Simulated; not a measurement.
## Bi2Te3, first-principles data

Bi2Te3:
```yaml
crystal:
  lattice:
    - [2.20079, 1.27063, 10.53413]
    - [-2.20079, 1.27063, 10.53413]
    - [0.00000, -2.54125, 10.53413]
  atoms:
    - { symbol: Bi, position: [0.60200, 0.60200, 0.60200] }
    - { symbol: Bi, position: [0.39800, 0.39800, 0.39800] }
    - { symbol: Te, position: [0.78545, 0.78545, 0.78545] }
    - { symbol: Te, position: [0.21455, 0.21455, 0.21455] }
    - { symbol: Te, position: [0.00000, 0.00000, 0.00000] }
```

Space group R-3m (No. 166); conventional cell a = b = 4.402 Å, c = 31.602 Å, α = β = 90.00°, γ = 120.00°.

Method: the unnamed program at the r²SCAN+D4 level (PAW). Structure relaxed to zero pressure with the same functional. Other levels are named where they apply.

Cell and energy:

```yaml
volume_per_atom: 35.35 Å³
density: 7.52 g/cm³
Formation energy from the elements (no fitted shifts): -26 kJ/mol of atoms
```

Electronic structure:

```yaml
band_gap: 0.74 eV (direct)
valence_band_maximum: at Γ
conduction_band_minimum: at Γ
electron_effective_mass: 0.092, 0.092, 0.50 mₑ (principal values)
hole_effective_mass: 0.15, 0.15, 0.49 mₑ (principal values)
HSE06 gap on the r²SCAN+D4 cell: 0.89 eV
Gap with spin–orbit coupling: about 0.12 eV on the mesh and path
```

Mechanics:

```yaml
Bulk modulus (Birch–Murnaghan fit): 234 kbar
Pressure derivative B′: 12.5
Elastic constants (relaxed ions, GPa): C11 = 68.0, C12 = 18.1, C13 = 16.7, C14 = -9.1, C33 = 28.8, C44 = 17.5
mechanical_stability: stable (all eigenvalues of C positive)
hill_bulk_and_shear_moduli: 27.4 and 17.3 GPa
Young's modulus: 42.9 GPa
Poisson's ratio: 0.24
debye_temperature_from_the_elastic_constants: 153 K
```

Charges:

```yaml
bader_charges: Bi +0.78, Te -0.68 to -0.44 e
```

Measured values beside these (the calculation is for a static lattice, so differences also hold thermal and zero-point effects unless the basis says static lattice):

| quantity | measured | r²SCAN+D4 | basis and source |
|---|---|---|---|
| a (Å) | 4.386 | 4.402 | temperature not stated; as given in Xin Luo, Michael B. Sullivan, Su Ying Quek, Physical Review B (2012), arXiv:1308.1523 |
| c (Å) | 30.497 | 31.602 | temperature not stated; as given in Xin Luo, Michael B. Sullivan, Su Ying Quek, Physical Review B (2012), arXiv:1308.1523 |
| B₀ (GPa) | 37.0 | 23.4 | temperature not stated; sources disagree; as given in Cormac Toher, Corey Oses, Jose J. Plata et al., Physical Review Materials (2017), arXiv:1611.05714 |
| K_Hill (GPa) | 37.0 | 27.4 | temperature not stated; as given in Cormac Toher, Corey Oses, Jose J. Plata et al., Physical Review Materials (2017), arXiv:1611.05714 |
| C11 (GPa) | 68.5 | 68.0 | temperature not stated; as given in arXiv:1811.08464 |
| C12 (GPa) | 21.8 | 18.1 | temperature not stated; as given in arXiv:1811.08464 |
| C13 (GPa) | 27.0 | 16.7 | temperature not stated; as given in arXiv:1811.08464 |
| C33 (GPa) | 47.7 | 28.8 | temperature not stated; as given in arXiv:1811.08464 |
| C44 (GPa) | 27.4 | 17.5 | temperature not stated; as given in arXiv:1811.08464 |

Symmetry was held in the r²SCAN+D4 relaxation. The references are the lowest solids computed at this level, not always the standard phases. Spin–orbit coupling is left out wherever it is not named.

Potentials: the earlier of the program's two PAW sets. The files were generated under PBE; for other functionals the program regenerates the frozen cores, and for LDA and PBEsol the local potential too.
